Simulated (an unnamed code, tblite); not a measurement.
# The cluster Ti2Cl: rung by rung

How do method and basis change the picture of the cluster Ti2Cl (doublet)?

The runs use the unnamed code, Gaussian basis; as each input shows.

The runs, in order: GFN1-xTB, GFN2-xTB, PBE-D4/def2-TZVP, r2SCAN-D4/def2-TZVP, ωB97X-V/def2-TZVP, r2SCANh-D4/def2-TZVP, HF/def2-TZVP, r2SCAN0-D4/def2-TZVP, PBE-D4/def2-SVP, PBE0-D4/def2-SVP, HF/STO-3G, HF/6-31G, B3LYP-D4/6-31G, PBE0-D4/def2-TZVPD, PBE-D4/def2-TZVPD, r2SCAN-D4/def2-TZVPD, RPA/def2-TZVP.

5 further runs of the same task are left out: 3 that didn't finish, 2 set aside as unsound or not needed.

## (1) The structure

The doublet was relaxed beforehand with r2SCAN-D4/def2-TZVP. At that level it is the lowest of the isomers that a small search found.

3 atoms, charge 0, spin multiplicity 2.

Bond lengths: Ti1–Ti2 2.717 Å, Ti2–Cl3 2.251 Å. Angles: Ti1–Ti2–Cl3 109.7°.

As a file:

```xyz
3
ClTi2
Ti   -1.92390    0.88507   -0.52442
Ti    0.11588   -0.14775    0.94322
Cl    1.80803   -0.73732   -0.41880
```

No spin-orbit coupling is included.

PBE0-D4/def2-TZVP was run before; its log isn't repeated, and its numbers join the tables.

## (2) GFN1-xTB

Tight binding, by tblite at 300 K electronic temperature and without a spin-polarisation term:

```python
tblite.interface.Calculator('GFN1-xTB', numbers, positions, charge=0, uhf=1).singlepoint()
```

Energy -186.3495 eV.

## (3) GFN2-xTB

Tight binding, by tblite at 300 K electronic temperature and without a spin-polarisation term:

```python
tblite.interface.Calculator('GFN2-xTB', numbers, positions, charge=0, uhf=1).singlepoint()
```

Energy -206.4227 eV.

## (4) PBE-D4/def2-TZVP

start.molden holds the orbitals of an earlier run on this state, given as this run's starting guess.

Contents of in.yaml:

```yaml
crystal:
  periodic: [false, false, false]
  atoms:
    - {symbol: Ti, position_ang: [-1.923901, 0.885073, -0.524416]}
    - {symbol: Ti, position_ang: [0.115875, -0.147749, 0.943220]}
    - {symbol: Cl, position_ang: [1.808026, -0.737324, -0.418803]}
basis:
  gaussian: {orbitals: def2-TZVP, initial_orbitals: start.molden}
magnetization: {spin_polarized: true, initial_magnetization: 1}
hamiltonian: {xc: pbe, dispersion: d4}
scf: {omitted_lower_state_checks: [starts]}
output: {orbitals: {seedname: orbitals}}
```

Run with:

```console
dft run in.yaml --threads 4 --pin off --events-out ev --progress --plain --max-ram 3916MiB
```

The log of the run:

```text
Functional definition: PBE
  name "PBE"
  cite "Perdew, Burke & Ernzerhof, Phys. Rev. Lett. 77, 3865 (1996) doi:10.1103/PhysRevLett.77.3865"
  parent pbe
  parameter kappa = 0.804
  parameter beta = 0.06672455060314922
  exchange = pbe_x(kappa = kappa, mu = beta*pi^2/3)
  correlation = pbe_c(beta = beta)
these checks for a lower state are left out or cut short: starts
1082 factors; their error is unknown
mean field evaluation 1: about -58733.3411 eV, gradient 7.9e0 eV
mean field evaluation 2: about -58733.6191 eV, gradient 7.3e-1 eV
mean field evaluation 4: about -58733.6635 eV, gradient 9.5e-2 eV
mean field evaluation 8: about -58733.6587 eV, gradient 2.9e-2 eV
mean field evaluation 16: about -58733.6595 eV, gradient 9.0e-3 eV
mean field -58733.65957389 eV, -2158.4221782360 hartree, gradient 8.8e-6 eV, S^2 2.667048; 0 other end points of the search recorded, 0 dependent functions left out
reference -58733.65961548 eV, -2158.4221797647 hartree; 31, 30 occupied and 96, 97 virtual orbitals, 1082 factors
Total energy: -58733.74178910 eV, -2158.4251995892 hartree
Checks for a lower state left out: starts
```

It took 11 s on 4 threads of Arm Neoverse V1, shared host.

HOMO -3.48 eV, LUMO -3.00 eV (over both spins); ⟨S²⟩ 2.667 (pure: 0.75). Doubts: spin contamination.

## (5) r2SCAN-D4/def2-TZVP

in.yaml: that of step 4 with these lines changed.

```diff
@@ -9,4 +9,4 @@
 magnetization: {spin_polarized: true, initial_magnetization: 1}
-hamiltonian: {xc: pbe, dispersion: d4}
+hamiltonian: {xc: r2scan, dispersion: d4}
 scf: {omitted_lower_state_checks: [starts]}
-output: {orbitals: {seedname: orbitals}}
+output: {forces: true, orbitals: {seedname: orbitals}}
```

Launched as before.

The log of the run (excerpt; [...] marks lines left out):

```text
Functional definition: r2SCAN
  name "r2SCAN"
  cite "Furness, Kaplan, Ning, Perdew & Sun, J. Phys. Chem. Lett. 11, 8208 (2020) doi:10.1021/acs.jpclett.0c02405"
  cite "Furness, Kaplan, Ning, Perdew & Sun, J. Phys. Chem. Lett. 11, 9248 (2020) doi:10.1021/acs.jpclett.0c03077"
  parent r2scan
[...]
1082 factors; their error is unknown
[...]
mean field -58748.41789663 eV, -2158.9645365932 hartree, gradient 4.2e-6 eV, S^2 2.985523; 0 other end points of the search recorded, 0 dependent functions left out
[...]
reference -58748.41792367 eV, -2158.9645375869 hartree; 31, 30 occupied and 96, 97 virtual orbitals, 1082 factors
Total energy: -58748.43366031 eV, -2158.9651158979 hartree
Atom 0 at    -1.923901     0.885073    -0.524416 Å, force     0.000435    -0.000015    -0.001673 eV/Å
Atom 1 at     0.115875    -0.147749     0.943220 Å, force     0.006061    -0.002497    -0.001162 eV/Å
Atom 2 at     1.808026    -0.737324    -0.418803 Å, force    -0.006496     0.002511     0.002835 eV/Å
Dipole moment:    -0.864514     0.332282     0.236208 e Å
Checks for a lower state left out: starts
```

It took 40 s on 4 threads of Arm Neoverse V1, shared host.

HOMO -3.71 eV, LUMO -2.53 eV (over both spins); ⟨S²⟩ 2.986 (pure: 0.75). Doubts: spin contamination.

## (6) ωB97X-V/def2-TZVP

in.yaml: that of step 5 with these lines changed.

```diff
@@ -9,4 +9,4 @@
 magnetization: {spin_polarized: true, initial_magnetization: 1}
-hamiltonian: {xc: r2scan, dispersion: d4}
+hamiltonian: {xc: {name: wB97X-V}}
 scf: {omitted_lower_state_checks: [starts]}
-output: {forces: true, orbitals: {seedname: orbitals}}
+output: {orbitals: {seedname: orbitals}}
```

Same command.

The log of the run (excerpt; [...] marks lines left out):

```text
Functional definition: wB97X-V
  name "wB97X-V"
  cite "Mardirossian & Head-Gordon, Phys. Chem. Chem. Phys. 16, 9904 (2014) doi:10.1039/C3CP54374A"
  cite "Becke, J. Chem. Phys. 107, 8554 (1997) doi:10.1063/1.475007"
  cite "Vydrov & Van Voorhis, J. Chem. Phys. 133, 244103 (2010) doi:10.1063/1.3521275"
[...]
      + integral(e_c_pw_opposite_spin*poly(b97_u_opposite, cos0, cos1)) + vv10(b, c)
[...]
1016 factors; integrals over basis functions are off by at most 6.7e-4 eV
220 factors; integrals over basis functions are off by at most 6.5e-5 eV
[...]
mean field -58741.64088944 eV, -2158.7154861725 hartree, gradient 6.5e-6 eV, S^2 2.727794; 0 other end points of the search recorded, 0 dependent functions left out
reference -58741.64088790 eV, -2158.7154861161 hartree; 31, 30 occupied and 96, 97 virtual orbitals, 1016 factors
Total energy: -58741.64088790 eV, -2158.7154861161 hartree
Checks for a lower state left out: starts
```

It took 2 min on 4 threads of Arm Neoverse V1, shared host; peak memory 0.75 GiB.

HOMO -6.48 eV, LUMO -0.43 eV (over both spins); ⟨S²⟩ 2.728 (pure: 0.75). Doubts: spin contamination.

## (7) r2SCANh-D4/def2-TZVP

in.yaml: that of step 6 with these lines changed.

```diff
@@ -9,3 +9,3 @@
 magnetization: {spin_polarized: true, initial_magnetization: 1}
-hamiltonian: {xc: {name: wB97X-V}}
+hamiltonian: {xc: {name: r2SCANh}, dispersion: d4}
 scf: {omitted_lower_state_checks: [starts]}
```

Launched as before.

The log of the run (excerpt; [...] marks lines left out):

```text
Functional definition: r2SCANh
  name "r2SCANh"
  cite "Bursch, Neugebauer, Ehlert & Grimme, J. Chem. Phys. 156, 134105 (2022) doi:10.1063/5.0086040"
  cite "Furness, Kaplan, Ning, Perdew & Sun, J. Phys. Chem. Lett. 11, 8208 (2020) doi:10.1021/acs.jpclett.0c02405"
  cite "Furness, Kaplan, Ning, Perdew & Sun, J. Phys. Chem. Lett. 11, 9248 (2020) doi:10.1021/acs.jpclett.0c03077"
  parent r2scan
[...]
1016 factors; integrals over basis functions are off by at most 6.7e-4 eV
[...]
mean field -58747.86810355 eV, -2158.9443320703 hartree, gradient 9.1e-6 eV, S^2 3.029604; 0 other end points of the search recorded, 0 dependent functions left out
reference -58747.86812827 eV, -2158.9443329785 hartree; 31, 30 occupied and 96, 97 virtual orbitals, 1016 factors
Total energy: -58747.88652397 eV, -2158.9450090081 hartree
Checks for a lower state left out: starts
```

It took 45 s on 4 threads of Arm Neoverse V1, shared host.

HOMO -4.17 eV, LUMO -2.13 eV (over both spins); ⟨S²⟩ 3.030 (pure: 0.75). Doubts: spin contamination.

## (8) HF/def2-TZVP

in.yaml: that of step 7 with these lines changed.

```diff
@@ -9,3 +9,3 @@
 magnetization: {spin_polarized: true, initial_magnetization: 1}
-hamiltonian: {xc: {name: r2SCANh}, dispersion: d4}
+hamiltonian: {xc: hf}
 scf: {omitted_lower_state_checks: [starts]}
```

Launched as before.

The log of the run:

```text
Functional definition: HF
  name "HF"
  cite "Fock, Z. Phys. 61, 126 (1930) doi:10.1007/BF01340294"
  parent pbe
  exchange = exact_x
  correlation = 0
these checks for a lower state are left out or cut short: starts
1016 factors; integrals over basis functions are off by at most 6.7e-4 eV
mean field evaluation 1: about -58675.9838 eV, gradient 2.3e1 eV
mean field evaluation 2: about -58677.4009 eV, gradient 1.9e0 eV
mean field evaluation 4: about -58677.6798 eV, gradient 9.1e-1 eV
mean field evaluation 8: about -58677.7137 eV, gradient 2.3e-1 eV
mean field evaluation 16: about -58677.7271 eV, gradient 3.9e-2 eV
mean field -58677.72857770 eV, -2156.3667520375 hartree, gradient 5.8e-6 eV, S^2 3.224863; 0 other end points of the search recorded, 0 dependent functions left out
reference -58677.72857770 eV, -2156.3667520375 hartree; 31, 30 occupied and 96, 97 virtual orbitals, 1016 factors
Total energy: -58677.72857770 eV, -2156.3667520375 hartree
Checks for a lower state left out: starts
```

It took 9.5 s on 4 threads of Arm Neoverse V1, shared host.

From the report: HOMO -6.30 eV, LUMO 0.28 eV (over both spins); ⟨S²⟩ 3.225 (pure: 0.75). Doubts: spin contamination.

## (9) r2SCAN0-D4/def2-TZVP

in.yaml: that of step 8 with these lines changed.

```diff
@@ -9,3 +9,3 @@
 magnetization: {spin_polarized: true, initial_magnetization: 1}
-hamiltonian: {xc: hf}
+hamiltonian: {xc: {name: r2SCAN0}, dispersion: d4}
 scf: {omitted_lower_state_checks: [starts]}
```

Launched as before.

The log of the run (excerpt; [...] marks lines left out):

```text
Functional definition: r2SCAN0
  name "r2SCAN0"
  cite "Bursch, Neugebauer, Ehlert & Grimme, J. Chem. Phys. 156, 134105 (2022) doi:10.1063/5.0086040"
  cite "Furness, Kaplan, Ning, Perdew & Sun, J. Phys. Chem. Lett. 11, 8208 (2020) doi:10.1021/acs.jpclett.0c02405"
  cite "Furness, Kaplan, Ning, Perdew & Sun, J. Phys. Chem. Lett. 11, 9248 (2020) doi:10.1021/acs.jpclett.0c03077"
  parent r2scan
[...]
1016 factors; integrals over basis functions are off by at most 6.7e-4 eV
[...]
mean field -58747.15662240 eV, -2158.9181856201 hartree, gradient 2.8e-6 eV, S^2 3.045197; 0 other end points of the search recorded, 0 dependent functions left out
reference -58747.15664356 eV, -2158.9181863977 hartree; 31, 30 occupied and 96, 97 virtual orbitals, 1016 factors
Total energy: -58747.17785167 eV, -2158.9189657815 hartree
Checks for a lower state left out: starts
```

Run time: 82 s. Hardware: 4 threads of Arm Neoverse V1, shared host; peak memory 0.61 GiB.

From the report: HOMO -4.78 eV, LUMO -1.65 eV (over both spins); ⟨S²⟩ 3.045 (pure: 0.75). Doubts: spin contamination.

## (10) PBE-D4/def2-SVP

in.yaml: that of step 9 with these lines changed.

```diff
@@ -7,5 +7,5 @@
 basis:
-  gaussian: {orbitals: def2-TZVP, initial_orbitals: start.molden}
+  gaussian: {orbitals: def2-SVP, initial_orbitals: start.molden}
 magnetization: {spin_polarized: true, initial_magnetization: 1}
-hamiltonian: {xc: {name: r2SCAN0}, dispersion: d4}
+hamiltonian: {xc: pbe, dispersion: d4}
 scf: {omitted_lower_state_checks: [starts]}
```

Launched as before.

The log of the run:

```text
Functional definition: PBE
  name "PBE"
  cite "Perdew, Burke & Ernzerhof, Phys. Rev. Lett. 77, 3865 (1996) doi:10.1103/PhysRevLett.77.3865"
  parent pbe
  parameter kappa = 0.804
  parameter beta = 0.06672455060314922
  exchange = pbe_x(kappa = kappa, mu = beta*pi^2/3)
  correlation = pbe_c(beta = beta)
these checks for a lower state are left out or cut short: starts
955 factors; their error is unknown
mean field evaluation 1: about -58722.4250 eV, gradient 5.6e0 eV
mean field evaluation 2: about -58722.7997 eV, gradient 1.0e0 eV
mean field evaluation 4: about -58722.8670 eV, gradient 2.9e-1 eV
mean field evaluation 8: about -58722.8306 eV, gradient 5.5e-2 eV
mean field evaluation 16: about -58722.8313 eV, gradient 9.0e-3 eV
mean field -58722.83127595 eV, -2158.0242456263 hartree, gradient 4.6e-6 eV, S^2 2.681000; 0 other end points of the search recorded, 0 dependent functions left out
reference -58722.83132972 eV, -2158.0242476024 hartree; 31, 30 occupied and 49, 50 virtual orbitals, 955 factors
Total energy: -58722.91350333 eV, -2158.0272674269 hartree
Checks for a lower state left out: starts
```

It took 14 s on 4 threads of Arm Neoverse V1, shared host.

From the report: HOMO -3.16 eV, LUMO -2.62 eV (over both spins); ⟨S²⟩ 2.681 (pure: 0.75). Doubts: spin contamination.

## (11) PBE0-D4/def2-SVP

in.yaml: that of step 10 with these lines changed.

```diff
@@ -9,3 +9,3 @@
 magnetization: {spin_polarized: true, initial_magnetization: 1}
-hamiltonian: {xc: pbe, dispersion: d4}
+hamiltonian: {xc: pbe0, dispersion: d4}
 scf: {omitted_lower_state_checks: [starts]}
```

The command is unchanged.

The log of the run (excerpt; [...] marks lines left out):

```text
Functional definition: PBE0
  name "PBE0"
  cite "Adamo & Barone, J. Chem. Phys. 110, 6158 (1999) doi:10.1063/1.478522"
  cite "Perdew, Burke & Ernzerhof, Phys. Rev. Lett. 77, 3865 (1996) doi:10.1103/PhysRevLett.77.3865"
  parent pbe
[...]
858 factors; integrals over basis functions are off by at most 8.2e-4 eV
[...]
mean field -58725.17058190 eV, -2158.1102135346 hartree, gradient 4.6e-6 eV, S^2 2.853956; 0 other end points of the search recorded, 0 dependent functions left out
reference -58725.17062268 eV, -2158.1102150330 hartree; 31, 30 occupied and 49, 50 virtual orbitals, 858 factors
Total energy: -58725.24180432 eV, -2158.1128309102 hartree
Checks for a lower state left out: starts
```

Wall time 21 s (4 threads of Arm Neoverse V1, shared host).

From the report: HOMO -4.08 eV, LUMO -1.60 eV (over both spins); ⟨S²⟩ 2.854 (pure: 0.75). Doubts: spin contamination.

(Continued in part 2 of 2.)
